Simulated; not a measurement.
**AlCO (quartet): PBE, BLYP, r2SCAN, B97M-V, PBE0, B3LYP over vertical spin and charge gaps, def2-QZVPP**

Aim: run AlCO (quartet) with these functionals over vertical spin and charge gaps, and hold them against the top wave-function level at the same points.

Computed with an electronic-structure code, Gaussian basis. Level: def2-QZVPP, all electrons in the functionals.

To be run: PBE, BLYP, r2SCAN, B97M-V, PBE0, B3LYP, at charge 0, quartet; charge 0, doublet; charge 0, sextet; charge 1, triplet; charge 1, quintet.

**1. What is computed**

The geometry is a PBE0/def2-TZVP stationary point (not a proven minimum).

3 atoms, charge 0, spin multiplicity 4.

Atoms are counted from 1 here; the program's logs count them from 0.

Bond lengths: Al1–C2 1.847 Å, C2–O3 1.158 Å. Angles: Al1–C2–O3 180.0°.

No dispersion term is added; B97M-V holds VV10 nonlocal correlation. B3LYP takes the VWN-RPA correlation.

The geometry shown and the zero of energy belong to the point charge 0, quartet. The yardstick, UCCSD(T), and other wave-function levels (R restricted, U unrestricted, valence and pair active spaces) come from earlier runs.

**2. PBE, charge 0, quartet**

The input, in.yaml:

```yaml
crystal:
  periodic: [false, false, false]
  atoms:
    - {symbol: Al, position_ang: [0.000000, 0.000000, 1.617200]}
    - {symbol: C, position_ang: [0.000000, 0.000000, -0.229400]}
    - {symbol: O, position_ang: [0.000000, 0.000000, -1.387800]}
basis:
  gaussian: {orbitals: "def2-QZVPP.json"}
magnetization: {spin_polarized: true, initial_magnetization: 3}
hamiltonian: {xc: {name: PBE}}
output: {orbitals: {seedname: orbitals}}
```

Run with:

```console
> dft run in.yaml --threads 1 --pin off --events-out ev --progress --plain --max-ram 2393MiB
```

The log of the run, shortened:

```text
Functional definition: PBE
  name "PBE"
  cite "Perdew, Burke & Ernzerhof, Phys. Rev. Lett. 77, 3865 (1996) doi:10.1103/PhysRevLett.77.3865"
  parent pbe
[...]
691 factors; their error is unknown
[...]
mean field -9672.54947501 eV, -355.4596369171 hartree, gradient 6.3e-6 eV, S^2 3.751080; 0 other end points of the search recorded, 0 dependent functions left out
reference -9672.54952007 eV, -355.4596385730 hartree; 15, 12 occupied and 169, 172 virtual orbitals, 691 factors
Total energy: -9672.54952007 eV, -355.4596385730 hartree
```

Run time: 4.4 s. Hardware: 1 thread of Arm Neoverse V1, shared host.

From the report: ⟨S²⟩ of the determinant 3.751 (pure quartet: 3.75).

**3. PBE, charge 0, doublet**

Edit in.yaml of step 2 so:

```diff
@@ -8,3 +8,3 @@
   gaussian: {orbitals: "def2-QZVPP.json"}
-magnetization: {spin_polarized: true, initial_magnetization: 3}
+magnetization: {spin_polarized: true, initial_magnetization: 1}
 hamiltonian: {xc: {name: PBE}}
```

The command is unchanged.

The log of the run, shortened:

```text
Functional definition: PBE
  name "PBE"
  cite "Perdew, Burke & Ernzerhof, Phys. Rev. Lett. 77, 3865 (1996) doi:10.1103/PhysRevLett.77.3865"
  parent pbe
[...]
691 factors; their error is unknown
[...]
mean field -9673.49845255 eV, -355.4945111985 hartree, gradient 1.1e-5 eV, S^2 0.754212; 13 other end points of the search recorded, 0 dependent functions left out
reference -9673.49849129 eV, -355.4945126221 hartree; 14, 13 occupied and 170, 171 virtual orbitals, 691 factors
Total energy: -9673.49849129 eV, -355.4945126221 hartree
```

It took 33 s on 1 thread of Arm Neoverse V1, shared host; peak memory 0.37 GiB.

From the report: ⟨S²⟩ of the determinant 0.754 (pure doublet: 0.75).

From charge 0, quartet: -21.9 kcal/mol.

**4. PBE, charge 0, sextet**

Edit in.yaml of step 3 so:

```diff
@@ -8,3 +8,3 @@
   gaussian: {orbitals: "def2-QZVPP.json"}
-magnetization: {spin_polarized: true, initial_magnetization: 1}
+magnetization: {spin_polarized: true, initial_magnetization: 5}
 hamiltonian: {xc: {name: PBE}}
```

Launched as before.

The log of the run, shortened:

```text
Functional definition: PBE
  name "PBE"
  cite "Perdew, Burke & Ernzerhof, Phys. Rev. Lett. 77, 3865 (1996) doi:10.1103/PhysRevLett.77.3865"
  parent pbe
[...]
691 factors; their error is unknown
[...]
mean field -9664.00331046 eV, -355.1455711627 hartree, gradient 8.2e-6 eV, S^2 8.755520; 11 other end points of the search recorded, 0 dependent functions left out
reference -9664.00335353 eV, -355.1455727456 hartree; 16, 11 occupied and 168, 173 virtual orbitals, 691 factors
Total energy: -9664.00335353 eV, -355.1455727456 hartree
```

Wall time 30 s (1 thread of Arm Neoverse V1, shared host); peak memory 0.37 GiB.

From the report: ⟨S²⟩ of the determinant 8.756 (pure sextet: 8.75).

From charge 0, quartet: +197.1 kcal/mol.

**5. PBE, charge 1, triplet**

Edit in.yaml of step 4 so:

```diff
@@ -8,3 +8,4 @@
   gaussian: {orbitals: "def2-QZVPP.json"}
-magnetization: {spin_polarized: true, initial_magnetization: 5}
+total_charge: 1
+magnetization: {spin_polarized: true, initial_magnetization: 2}
 hamiltonian: {xc: {name: PBE}}
```

Launched as before.

The log of the run, shortened:

```text
Functional definition: PBE
  name "PBE"
  cite "Perdew, Burke & Ernzerhof, Phys. Rev. Lett. 77, 3865 (1996) doi:10.1103/PhysRevLett.77.3865"
  parent pbe
[...]
691 factors; their error is unknown
[...]
mean field -9664.95205891 eV, -355.1804370250 hartree, gradient 5.3e-5 eV, S^2 2.001158; 4 other end points of the search recorded, 0 dependent functions left out
reference -9664.95210259 eV, -355.1804386305 hartree; 14, 12 occupied and 170, 172 virtual orbitals, 691 factors
Total energy: -9664.95210259 eV, -355.1804386305 hartree
```

It took 14 s on 1 thread of Arm Neoverse V1, shared host; peak memory 0.31 GiB.

From the report: ⟨S²⟩ of the determinant 2.001 (pure triplet: 2.00).

From charge 0, quartet: +175.2 kcal/mol.

**6. PBE, charge 1, quintet**

Edit in.yaml of step 5 so:

```diff
@@ -9,3 +9,3 @@
 total_charge: 1
-magnetization: {spin_polarized: true, initial_magnetization: 2}
+magnetization: {spin_polarized: true, initial_magnetization: 4}
 hamiltonian: {xc: {name: PBE}}
```

Same command.

The log of the run, shortened:

```text
Functional definition: PBE
  name "PBE"
  cite "Perdew, Burke & Ernzerhof, Phys. Rev. Lett. 77, 3865 (1996) doi:10.1103/PhysRevLett.77.3865"
  parent pbe
[...]
691 factors; their error is unknown
[...]
mean field -9658.91573006 eV, -354.9586060314 hartree, gradient 2.1e-5 eV, S^2 6.004343; 7 other end points of the search recorded, 0 dependent functions left out
reference -9658.91577490 eV, -354.9586076794 hartree; 15, 11 occupied and 169, 173 virtual orbitals, 691 factors
Total energy: -9658.91577490 eV, -354.9586076794 hartree
```

Run time: 22 s. Hardware: 1 thread of Arm Neoverse V1, shared host; peak memory 0.32 GiB.

From the report: ⟨S²⟩ of the determinant 6.004 (pure quintet: 6.00).

From charge 0, quartet: +314.4 kcal/mol.

**7. BLYP, charge 0, quartet**

Edit in.yaml of step 6 so:

```diff
@@ -8,5 +8,3 @@
   gaussian: {orbitals: "def2-QZVPP.json"}
-total_charge: 1
-magnetization: {spin_polarized: true, initial_magnetization: 4}
-hamiltonian: {xc: {name: PBE}}
-output: {orbitals: {seedname: orbitals}}
+magnetization: {spin_polarized: true, initial_magnetization: 3}
+hamiltonian: {xc: {name: BLYP}}
```

Same command.

The log of the run, shortened:

```text
Functional definition: BLYP
  name "BLYP"
  cite "Becke, Phys. Rev. A 38, 3098 (1988) doi:10.1103/PhysRevA.38.3098"
  cite "Lee, Yang & Parr, Phys. Rev. B 37, 785 (1988) doi:10.1103/PhysRevB.37.785"
[...]
691 factors; their error is unknown
[...]
mean field -9679.20896856 eV, -355.7043687912 hartree, gradient 2.0e-5 eV, S^2 3.751030; 0 other end points of the search recorded, 0 dependent functions left out
reference -9679.20924173 eV, -355.7043788299 hartree; 15, 12 occupied and 169, 172 virtual orbitals, 691 factors
Total energy: -9679.20924173 eV, -355.7043788299 hartree
```

Wall time 4.3 s (1 thread of Arm Neoverse V1, shared host).

From the report: ⟨S²⟩ of the determinant 3.751 (pure quartet: 3.75).

**8. BLYP, charge 0, doublet**

Edit in.yaml of step 7 so:

```diff
@@ -8,3 +8,3 @@
   gaussian: {orbitals: "def2-QZVPP.json"}
-magnetization: {spin_polarized: true, initial_magnetization: 3}
+magnetization: {spin_polarized: true, initial_magnetization: 1}
 hamiltonian: {xc: {name: BLYP}}
```

The command is unchanged.

The log of the run, shortened:

```text
Functional definition: BLYP
  name "BLYP"
  cite "Becke, Phys. Rev. A 38, 3098 (1988) doi:10.1103/PhysRevA.38.3098"
  cite "Lee, Yang & Parr, Phys. Rev. B 37, 785 (1988) doi:10.1103/PhysRevB.37.785"
[...]
691 factors; their error is unknown
[...]
mean field -9680.45294254 eV, -355.7500839916 hartree, gradient 1.4e-5 eV, S^2 0.752789; 12 other end points of the search recorded, 0 dependent functions left out
reference -9680.45321034 eV, -355.7500938330 hartree; 14, 13 occupied and 170, 171 virtual orbitals, 691 factors
Total energy: -9680.45321034 eV, -355.7500938330 hartree
```

Run time: 34 s. Hardware: 1 thread of Arm Neoverse V1, shared host; peak memory 0.37 GiB.

From the report: ⟨S²⟩ of the determinant 0.753 (pure doublet: 0.75).

From charge 0, quartet: -28.7 kcal/mol.

**9. BLYP, charge 0, sextet**

Edit in.yaml of step 8 so:

```diff
@@ -8,3 +8,3 @@
   gaussian: {orbitals: "def2-QZVPP.json"}
-magnetization: {spin_polarized: true, initial_magnetization: 1}
+magnetization: {spin_polarized: true, initial_magnetization: 5}
 hamiltonian: {xc: {name: BLYP}}
```

Same command.

The log of the run, shortened:

```text
Functional definition: BLYP
  name "BLYP"
  cite "Becke, Phys. Rev. A 38, 3098 (1988) doi:10.1103/PhysRevA.38.3098"
  cite "Lee, Yang & Parr, Phys. Rev. B 37, 785 (1988) doi:10.1103/PhysRevB.37.785"
[...]
691 factors; their error is unknown
[...]
mean field -9670.59781072 eV, -355.3879145772 hartree, gradient 7.9e-6 eV, S^2 8.755157; 11 other end points of the search recorded, 0 dependent functions left out
reference -9670.59807589 eV, -355.3879243222 hartree; 16, 11 occupied and 168, 173 virtual orbitals, 691 factors
Total energy: -9670.59807589 eV, -355.3879243222 hartree
```

Run time: 30 s. Hardware: 1 thread of Arm Neoverse V1, shared host; peak memory 0.37 GiB.

From the report: ⟨S²⟩ of the determinant 8.755 (pure sextet: 8.75).

From charge 0, quartet: +198.6 kcal/mol.

**10. BLYP, charge 1, triplet**

Edit in.yaml of step 9 so:

```diff
@@ -8,3 +8,4 @@
   gaussian: {orbitals: "def2-QZVPP.json"}
-magnetization: {spin_polarized: true, initial_magnetization: 5}
+total_charge: 1
+magnetization: {spin_polarized: true, initial_magnetization: 2}
 hamiltonian: {xc: {name: BLYP}}
```

Launched as before.

The log of the run, shortened:

```text
Functional definition: BLYP
  name "BLYP"
  cite "Becke, Phys. Rev. A 38, 3098 (1988) doi:10.1103/PhysRevA.38.3098"
  cite "Lee, Yang & Parr, Phys. Rev. B 37, 785 (1988) doi:10.1103/PhysRevB.37.785"
[...]
691 factors; their error is unknown
[...]
mean field -9671.89086007 eV, -355.4354332643 hartree, gradient 5.4e-5 eV, S^2 2.001060; 3 other end points of the search recorded, 0 dependent functions left out
reference -9671.89113524 eV, -355.4354433768 hartree; 14, 12 occupied and 170, 172 virtual orbitals, 691 factors
Total energy: -9671.89113524 eV, -355.4354433768 hartree
```

Wall time 13 s (1 thread of Arm Neoverse V1, shared host); peak memory 0.31 GiB.

From the report: ⟨S²⟩ of the determinant 2.001 (pure triplet: 2.00).

From charge 0, quartet: +168.8 kcal/mol.

**11. BLYP, charge 1, quintet**

Edit in.yaml of step 10 so:

```diff
@@ -9,3 +9,3 @@
 total_charge: 1
-magnetization: {spin_polarized: true, initial_magnetization: 2}
+magnetization: {spin_polarized: true, initial_magnetization: 4}
 hamiltonian: {xc: {name: BLYP}}
```

Launched as before.

The log of the run, shortened:

```text
Functional definition: BLYP
  name "BLYP"
  cite "Becke, Phys. Rev. A 38, 3098 (1988) doi:10.1103/PhysRevA.38.3098"
  cite "Lee, Yang & Parr, Phys. Rev. B 37, 785 (1988) doi:10.1103/PhysRevB.37.785"
[...]
691 factors; their error is unknown
[...]
mean field -9665.76832524 eV, -355.2104342595 hartree, gradient 2.2e-5 eV, S^2 6.004081; 9 other end points of the search recorded, 0 dependent functions left out
reference -9665.76859937 eV, -355.2104443337 hartree; 15, 11 occupied and 169, 173 virtual orbitals, 691 factors
Total energy: -9665.76859937 eV, -355.2104443337 hartree
```

It took 24 s on 1 thread of Arm Neoverse V1, shared host; peak memory 0.32 GiB.

From the report: ⟨S²⟩ of the determinant 6.004 (pure quintet: 6.00).

From charge 0, quartet: +309.9 kcal/mol.

**12. r2SCAN, charge 0, quartet**

Edit in.yaml of step 11 so:

```diff
@@ -8,4 +8,3 @@
   gaussian: {orbitals: "def2-QZVPP.json"}
-total_charge: 1
-magnetization: {spin_polarized: true, initial_magnetization: 4}
-hamiltonian: {xc: {name: BLYP}}
+magnetization: {spin_polarized: true, initial_magnetization: 3}
+hamiltonian: {xc: {name: r2SCAN}}
```

The command is unchanged.

The log of the run, shortened:

```text
Functional definition: r2SCAN
  name "r2SCAN"
  cite "Furness, Kaplan, Ning, Perdew & Sun, J. Phys. Chem. Lett. 11, 8208 (2020) doi:10.1021/acs.jpclett.0c02405"
  cite "Furness, Kaplan, Ning, Perdew & Sun, J. Phys. Chem. Lett. 11, 9248 (2020) doi:10.1021/acs.jpclett.0c03077"
  parent r2scan
[...]
691 factors; their error is unknown
[...]
mean field -9677.35086506 eV, -355.6360847468 hartree, gradient 6.0e-5 eV, S^2 3.752626; 0 other end points of the search recorded, 0 dependent functions left out
reference -9677.35088613 eV, -355.6360855212 hartree; 15, 12 occupied and 169, 172 virtual orbitals, 691 factors
Total energy: -9677.35088613 eV, -355.6360855212 hartree
```

Wall time 11 s (1 thread of Arm Neoverse V1, shared host).

From the report: ⟨S²⟩ of the determinant 3.753 (pure quartet: 3.75).

**13. r2SCAN, charge 0, doublet**

Edit in.yaml of step 12 so:

```diff
@@ -8,3 +8,3 @@
   gaussian: {orbitals: "def2-QZVPP.json"}
-magnetization: {spin_polarized: true, initial_magnetization: 3}
+magnetization: {spin_polarized: true, initial_magnetization: 1}
 hamiltonian: {xc: {name: r2SCAN}}
```

The command is unchanged.

The log of the run, shortened:

```text
Functional definition: r2SCAN
  name "r2SCAN"
  cite "Furness, Kaplan, Ning, Perdew & Sun, J. Phys. Chem. Lett. 11, 8208 (2020) doi:10.1021/acs.jpclett.0c02405"
  cite "Furness, Kaplan, Ning, Perdew & Sun, J. Phys. Chem. Lett. 11, 9248 (2020) doi:10.1021/acs.jpclett.0c03077"
  parent r2scan
[...]
691 factors; their error is unknown
[...]
mean field -9678.03675464 eV, -355.6612907241 hartree, gradient 2.2e-6 eV, S^2 0.809387; 15 other end points of the search recorded, 0 dependent functions left out
reference -9678.03677400 eV, -355.6612914355 hartree; 14, 13 occupied and 170, 171 virtual orbitals, 691 factors
Total energy: -9678.03677400 eV, -355.6612914355 hartree
```

It took 2 min on 1 thread of Arm Neoverse V1, shared host; peak memory 0.48 GiB.

From the report: ⟨S²⟩ of the determinant 0.809 (pure doublet: 0.75).

From charge 0, quartet: -15.8 kcal/mol.

**14. r2SCAN, charge 0, sextet**

Edit in.yaml of step 13 so:

```diff
@@ -8,3 +8,3 @@
   gaussian: {orbitals: "def2-QZVPP.json"}
-magnetization: {spin_polarized: true, initial_magnetization: 1}
+magnetization: {spin_polarized: true, initial_magnetization: 5}
 hamiltonian: {xc: {name: r2SCAN}}
```

The command is unchanged.

The log of the run, shortened:

```text
Functional definition: r2SCAN
  name "r2SCAN"
  cite "Furness, Kaplan, Ning, Perdew & Sun, J. Phys. Chem. Lett. 11, 8208 (2020) doi:10.1021/acs.jpclett.0c02405"
  cite "Furness, Kaplan, Ning, Perdew & Sun, J. Phys. Chem. Lett. 11, 9248 (2020) doi:10.1021/acs.jpclett.0c03077"
  parent r2scan
[...]
691 factors; their error is unknown
[...]
mean field -9669.16820988 eV, -355.3353777155 hartree, gradient 2.8e-5 eV, S^2 8.761093; 11 other end points of the search recorded, 0 dependent functions left out
reference -9669.16823115 eV, -355.3353784970 hartree; 16, 11 occupied and 168, 173 virtual orbitals, 691 factors
Total energy: -9669.16823115 eV, -355.3353784970 hartree
```

It took 88 s on 1 thread of Arm Neoverse V1, shared host; peak memory 0.47 GiB.

From the report: ⟨S²⟩ of the determinant 8.761 (pure sextet: 8.75).

From charge 0, quartet: +188.7 kcal/mol.

**15. r2SCAN, charge 1, triplet**

Edit in.yaml of step 14 so:

```diff
@@ -8,3 +8,4 @@
   gaussian: {orbitals: "def2-QZVPP.json"}
-magnetization: {spin_polarized: true, initial_magnetization: 5}
+total_charge: 1
+magnetization: {spin_polarized: true, initial_magnetization: 2}
 hamiltonian: {xc: {name: r2SCAN}}
```

Launched as before.

The log of the run, shortened:

```text
Functional definition: r2SCAN
  name "r2SCAN"
  cite "Furness, Kaplan, Ning, Perdew & Sun, J. Phys. Chem. Lett. 11, 8208 (2020) doi:10.1021/acs.jpclett.0c02405"
  cite "Furness, Kaplan, Ning, Perdew & Sun, J. Phys. Chem. Lett. 11, 9248 (2020) doi:10.1021/acs.jpclett.0c03077"
  parent r2scan
[...]
691 factors; their error is unknown
[...]
mean field -9669.66328694 eV, -355.3535714618 hartree, gradient 1.9e-5 eV, S^2 2.002306; 10 other end points of the search recorded, 0 dependent functions left out
reference -9669.66330139 eV, -355.3535719930 hartree; 14, 12 occupied and 170, 172 virtual orbitals, 691 factors
Total energy: -9669.66330139 eV, -355.3535719930 hartree
```

It took 66 s on 1 thread of Arm Neoverse V1, shared host; peak memory 0.43 GiB.

From the report: ⟨S²⟩ of the determinant 2.002 (pure triplet: 2.00).

From charge 0, quartet: +177.3 kcal/mol.

**16. r2SCAN, charge 1, quintet**

Edit in.yaml of step 15 so:

```diff
@@ -9,3 +9,3 @@
 total_charge: 1
-magnetization: {spin_polarized: true, initial_magnetization: 2}
+magnetization: {spin_polarized: true, initial_magnetization: 4}
 hamiltonian: {xc: {name: r2SCAN}}
```

The command is unchanged.

The log of the run, shortened:

```text
Functional definition: r2SCAN
  name "r2SCAN"
  cite "Furness, Kaplan, Ning, Perdew & Sun, J. Phys. Chem. Lett. 11, 8208 (2020) doi:10.1021/acs.jpclett.0c02405"
  cite "Furness, Kaplan, Ning, Perdew & Sun, J. Phys. Chem. Lett. 11, 9248 (2020) doi:10.1021/acs.jpclett.0c03077"
  parent r2scan
[...]
691 factors; their error is unknown
[...]
mean field -9663.99649981 eV, -355.1453208760 hartree, gradient 2.3e-5 eV, S^2 6.008878; 3 other end points of the search recorded, 0 dependent functions left out
reference -9663.99651449 eV, -355.1453214153 hartree; 15, 11 occupied and 169, 173 virtual orbitals, 691 factors
Total energy: -9663.99651449 eV, -355.1453214153 hartree
```

Wall time 30 s (1 thread of Arm Neoverse V1, shared host); peak memory 0.36 GiB.

From the report: ⟨S²⟩ of the determinant 6.009 (pure quintet: 6.00).

From charge 0, quartet: +308.0 kcal/mol.

**17. B97M-V, charge 0, quartet**

Edit in.yaml of step 16 so:

```diff
@@ -8,4 +8,3 @@
   gaussian: {orbitals: "def2-QZVPP.json"}
-total_charge: 1
-magnetization: {spin_polarized: true, initial_magnetization: 4}
-hamiltonian: {xc: {name: r2SCAN}}
+magnetization: {spin_polarized: true, initial_magnetization: 3}
+hamiltonian: {xc: {name: B97M-V}}
```

Launched as before.

The log of the run, shortened:

```text
Functional definition: B97M-V
  name "B97M-V"
  cite "Mardirossian & Head-Gordon, J. Chem. Phys. 142, 074111 (2015) doi:10.1063/1.4907719"
  cite "Becke, J. Chem. Phys. 107, 8554 (1997) doi:10.1063/1.475007"
  cite "Vydrov & Van Voorhis, J. Chem. Phys. 133, 244103 (2010) doi:10.1063/1.3521275"
  # Of w^i u^j: cxij and so on, Table III.
[...]
  gx(w, u) = cx00 + cx01*u + cx02*u^2 + (cx10 + cx11*u)*w
[...]
  gos(w, u) = cos00 + cos01*u + cos03*u^3 + cos10*w + cos32*w^3*u^2
[...]
      + integral(e_c_pw_mod_opposite_spin*gos(b97_w_opposite, b97_u_opposite)) + vv10(b, c)
691 factors; their error is unknown
[...]
mean field -9677.05291471 eV, -355.6251352734 hartree, gradient 6.8e-5 eV, S^2 3.752332; 0 other end points of the search recorded, 0 dependent functions left out
reference -9677.05297913 eV, -355.6251376408 hartree; 15, 12 occupied and 169, 172 virtual orbitals, 691 factors
Total energy: -9677.05297913 eV, -355.6251376408 hartree
```

It took 17 s on 1 thread of Arm Neoverse V1, shared host; peak memory 0.3 GiB.

From the report: ⟨S²⟩ of the determinant 3.752 (pure quartet: 3.75).

**18. B97M-V, charge 0, doublet**

Edit in.yaml of step 17 so:

```diff
@@ -8,3 +8,3 @@
   gaussian: {orbitals: "def2-QZVPP.json"}
-magnetization: {spin_polarized: true, initial_magnetization: 3}
+magnetization: {spin_polarized: true, initial_magnetization: 1}
 hamiltonian: {xc: {name: B97M-V}}
```

Same command.

The log of the run, shortened:

```text
Functional definition: B97M-V
  name "B97M-V"
  cite "Mardirossian & Head-Gordon, J. Chem. Phys. 142, 074111 (2015) doi:10.1063/1.4907719"
  cite "Becke, J. Chem. Phys. 107, 8554 (1997) doi:10.1063/1.475007"
  cite "Vydrov & Van Voorhis, J. Chem. Phys. 133, 244103 (2010) doi:10.1063/1.3521275"
  # Of w^i u^j: cxij and so on, Table III.
[...]
  gx(w, u) = cx00 + cx01*u + cx02*u^2 + (cx10 + cx11*u)*w
[...]
  gos(w, u) = cos00 + cos01*u + cos03*u^3 + cos10*w + cos32*w^3*u^2
[...]
      + integral(e_c_pw_mod_opposite_spin*gos(b97_w_opposite, b97_u_opposite)) + vv10(b, c)
691 factors; their error is unknown
[...]
mean field -9678.22352507 eV, -355.6681544108 hartree, gradient 9.6e-6 eV, S^2 0.754331; 11 other end points of the search recorded, 0 dependent functions left out
reference -9678.22358218 eV, -355.6681565097 hartree; 14, 13 occupied and 170, 171 virtual orbitals, 691 factors
Total energy: -9678.22358218 eV, -355.6681565097 hartree
```

Wall time 91 s (1 thread of Arm Neoverse V1, shared host); peak memory 0.49 GiB.

From the report: ⟨S²⟩ of the determinant 0.754 (pure doublet: 0.75).

From charge 0, quartet: -27.0 kcal/mol.

**19. B97M-V, charge 0, sextet**

Edit in.yaml of step 18 so:

```diff
@@ -8,3 +8,3 @@
   gaussian: {orbitals: "def2-QZVPP.json"}
-magnetization: {spin_polarized: true, initial_magnetization: 1}
+magnetization: {spin_polarized: true, initial_magnetization: 5}
 hamiltonian: {xc: {name: B97M-V}}
```

The command is unchanged.

The log of the run, shortened:

```text
Functional definition: B97M-V
  name "B97M-V"
  cite "Mardirossian & Head-Gordon, J. Chem. Phys. 142, 074111 (2015) doi:10.1063/1.4907719"
  cite "Becke, J. Chem. Phys. 107, 8554 (1997) doi:10.1063/1.475007"
  cite "Vydrov & Van Voorhis, J. Chem. Phys. 133, 244103 (2010) doi:10.1063/1.3521275"
  # Of w^i u^j: cxij and so on, Table III.
[...]
  gx(w, u) = cx00 + cx01*u + cx02*u^2 + (cx10 + cx11*u)*w
[...]
  gos(w, u) = cos00 + cos01*u + cos03*u^3 + cos10*w + cos32*w^3*u^2
[...]
      + integral(e_c_pw_mod_opposite_spin*gos(b97_w_opposite, b97_u_opposite)) + vv10(b, c)
691 factors; their error is unknown
[...]
mean field -9668.76166066 eV, -355.3204373070 hartree, gradient 1.1e-5 eV, S^2 8.758187; 10 other end points of the search recorded, 0 dependent functions left out
reference -9668.76172275 eV, -355.3204395889 hartree; 16, 11 occupied and 168, 173 virtual orbitals, 691 factors
Total energy: -9668.76172275 eV, -355.3204395889 hartree
```

Run time: 94 s. Hardware: 1 thread of Arm Neoverse V1, shared host; peak memory 0.49 GiB.

From the report: ⟨S²⟩ of the determinant 8.758 (pure sextet: 8.75).

From charge 0, quartet: +191.2 kcal/mol.

(Part 1 of 2 ends here.)
